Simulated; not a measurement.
**Question.** TiSe2 (CdI2 type, space group No. 164) is relaxed with the unnamed program at the r²SCAN level (PAW). What lattice parameters of the conventional cell result?

**Answer.** a = 3.560 Å, c = 6.317 Å.

**Question.** Give the free coordinates with the occupied sites.

**Answer.** In one choice of origin and axes:

| atom | site | symmetry | x | y | z |
|---|---|---|---|---|---|
| Ti | 1a | -3m. | 0.0000 | 0.0000 | 0.0000 |
| Se | 2d | 3m. | 0.3333 | 0.6667 | 0.2403 |

**Question.** Is it a metal or does it have a gap at this level?

**Answer.** No gap at this level.

Measured, for comparison: a (Å) 3.536 [temperature not stated; as given in Torbjörn Björkman, The Journal of Chemical Physics (2014), arXiv:1406.2436] against 3.560; c (Å) 5.996 [temperature not stated; as given in Torbjörn Björkman, The Journal of Chemical Physics (2014), arXiv:1406.2436] against 6.317. The calculation is for a static lattice.

Space group P-3m1 (CdI2 type). The cell was relaxed with r²SCAN under the symmetry of its start. No spin polarisation was allowed. A crystal of weakly bound layers computed without a dispersion correction: the cell and the soft elastic constants depend strongly on that. Scalar-relativistic: spin–orbit coupling is off unless named, which matters more the heavier the elements.

Potentials: the earlier of the program's two PAW sets. The files were generated under PBE; for other functionals the program regenerates the frozen cores, and for LDA and PBEsol the local potential too.
